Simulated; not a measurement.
For zinc-blende InAs, PBE0 (plane waves, PAW) gives:

| Property | Result |
|---|---|
| lattice constant a | 6.101 Å |
| bulk modulus B0 | 59.3 GPa |
| band gap at the measured cell | 1.01 eV |
| zone-centre TO phonon frequency | 215 cm⁻¹ |
| enthalpy of formation | -0.364 eV/atom |

### Question
What does Hartree–Fock (plane waves, PAW) give for the same quantities?

### Answer

- lattice constant a: 6.175 Å (increases by 1.2 %)
- bulk modulus: 64.6 GPa (goes up by 8.9 %)
- band gap at the measured cell: 5.96 eV (grows by 4.95 eV)
- zone-centre TO phonon frequency: 219 cm⁻¹ (grows by 1.9 %)
- formation enthalpy: -0.827 eV/atom (moves by -0.463 eV/atom)

For comparison: lattice constant a 6.047 Å (measured, static lattice: zero-point anharmonic expansion removed; as tabulated in Mejia-Rodriguez and Trickey (2018), arXiv:1807.09216); bulk modulus 58.6 GPa (measured, 0 K value with the zero-point phonon effect removed; as tabulated in Mejia-Rodriguez and Trickey (2018), arXiv:1807.09216); band gap 0.44 eV (measured, zero-point shift of 0.02 eV (the table's estimate, ZP (est)) added back here, E0, Γ; inputs from arXiv:2302.06325); zone-centre TO phonon frequency 217 cm⁻¹ (measured, room temperature, no zero-point or thermal correction; as tabulated in arXiv:1704.04770); formation enthalpy -0.31 eV/atom (measured, 298 K, no zero-point or thermal correction; as tabulated in Zhang et al. (2018), doi:10.1038/s41524-018-0065-z).

Formation enthalpies are taken against tetragonal indium and layered grey arsenic. In both calculations the arsenic layers drift far apart (31.1 Å³/atom in PBE0, 42.6 in Hartree–Fock) and a gap opens, whereas real grey arsenic is a compact semimetal. The enthalpies and their change therefore also carry the poor description of arsenic, not only that of InAs.

Changes are worked out from the printed values.

Unless a cell is named, each level is at its own relaxed cell (PBE0 28.39, Hartree–Fock 29.43 Å³/atom).

Levels without +SOC leave out spin–orbit coupling, which shifts energies and cells of such heavy elements.

Levels without +SOC have no spin–orbit coupling; where heavier elements are present it shifts gaps, mostly down, and can invert bands. Density-functional gaps are differences of (generalised) Kohn–Sham levels.

The program's density-functional and Hartree–Fock values are scalar-relativistic unless marked +SOC, with PAW data made under PBE.
